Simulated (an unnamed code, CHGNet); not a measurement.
1T (CdI2-type) PtS2: properties by level of theory

Reference values: lattice constant a 3.542 Å (measured, temperature not stated, not corrected to a static lattice; as tabulated in Björkman (2014), arXiv:1406.2436); lattice parameter c 5.036 Å (measured, temperature not stated, zero-point anharmonic expansion removed (computed with revB86b-DF2); no thermal correction; as tabulated in Björkman (2014), arXiv:1406.2436).

```csv
level (code),lattice constant a (Å),lattice parameter c (Å)
CHGNet-r²SCAN,3.546,5.559
PBE+SOC (unnamed code),3.575,6.478
PBEsol (unnamed code),3.572,4.765
PBE-D3(BJ) (unnamed code),3.584,4.657
r²SCAN+SOC (unnamed code),3.546,5.632
r²SCANh (unnamed code),3.533,5.675
```

Differences from the reference values (errors of the level alone only where the reference is corrected to a static lattice):

| level | lattice constant a (%) | lattice parameter c (%) |
|---|---|---|
| CHGNet-r²SCAN | +0.11 | +10.4 |
| PBE+SOC | +0.93 | +29 |
| PBEsol | +0.85 | -5.38 |
| PBE-D3(BJ) | +1.19 | -7.53 |
| r²SCAN+SOC | +0.11 | +11.8 |
| r²SCANh | -0.25 | +12.7 |

Nearest: lattice constant a, not ranked (reference at room or unstated temperature); lattice parameter c, not ranked (reference at room or unstated temperature). Values with a doubt, or to which a potential was fitted, aren't ranked.

Machine-learned potentials (CHGNet-r²SCAN) are trained on DFT data: a solid inside that data is no test of them.

Caveats: for a layered or molecular solid the relaxed cell lies over 5 % above the published volume, where the minimum can be shallow (CHGNet-r²SCAN, PBE+SOC, r²SCAN+SOC, r²SCANh); the cell comes from a level without a dispersion term, which matters for the spacing of layers, chains or molecules (PBE+SOC, PBEsol, r²SCAN+SOC, r²SCANh). The unnamed code's density-functional and Hartree–Fock values are scalar-relativistic unless marked +SOC, with PAW data made under PBE.

Differences are worked out from the printed values.

The unnamed code is a first-principles code.
